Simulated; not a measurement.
**ReB2: computed property card**

ReB2:
```cif
data_B4Re2
_chemical_formula_sum 'Re2 B4'
_space_group_name_H-M_alt 'P 1'
_space_group_IT_number 1
_cell_length_a 2.90236
_cell_length_b 2.90236
_cell_length_c 7.46247
_cell_angle_alpha 90.000
_cell_angle_beta 90.000
_cell_angle_gamma 120.000
loop_
_space_group_symop_operation_xyz
  'x, y, z'
loop_
_atom_site_label
_atom_site_type_symbol
_atom_site_fract_x
_atom_site_fract_y
_atom_site_fract_z
_atom_site_occupancy
Re1 Re 0.66667 0.33333 0.75000 1
Re2 Re 0.33333 0.66667 0.25000 1
B1 B 0.66667 0.33333 0.45201 1
B2 B 0.33333 0.66667 0.54799 1
B3 B 0.33333 0.66667 0.95201 1
B4 B 0.66667 0.33333 0.04799 1
```

Space group P6_3/mmc (No. 194); conventional cell a = b = 2.9024 Å, c = 7.4625 Å, α = β = 90.00°, γ = 120.00°.

Method: DFT-r²SCAN with PAW potentials. The cell and atoms are relaxed at this level. Other levels are named where they apply.

Cell and energy:

```yaml
volume_per_atom: 9.07 Å³
density: 12.68 g/cm³
Formation energy from the elements (no fitted shifts): -0.46 eV/atom
```

Electronic structure:

```yaml
electronic_character: metallic (no gap)
Density of states at the Fermi level: 0.20 states/eV per atom (mean over ±0.08 eV)
```

Measured values beside these (the calculation is for a static lattice, so differences also hold thermal and zero-point effects unless the basis says static lattice):

```tsv
quantity	measured	r²SCAN	basis and source
ΔH_f (eV/atom)	-0.22	-0.46	room temperature; 298 K; as given in Amanda Wang, Ryan Kingsbury, Matthew McDermott et al., Scientific Reports (2021), doi:10.1038/s41598-021-94550-5
```

The first step of the workflow began from a Materials Project structure, measured or hypothetical; the Crystallography Open Database files this formula in space group No. 194, but the cells were not matched. Whether it is the stable phase at ambient conditions was not checked. Symmetry was held in the r²SCAN relaxation; whether a distortion lowers the energy is not shown. The run is not spin-polarised. The references are the lowest solids computed at this level, not always the standard phases. Scalar-relativistic: spin–orbit coupling is off unless named, which matters more the heavier the elements.

Potentials: the later of the program's two PAW sets.
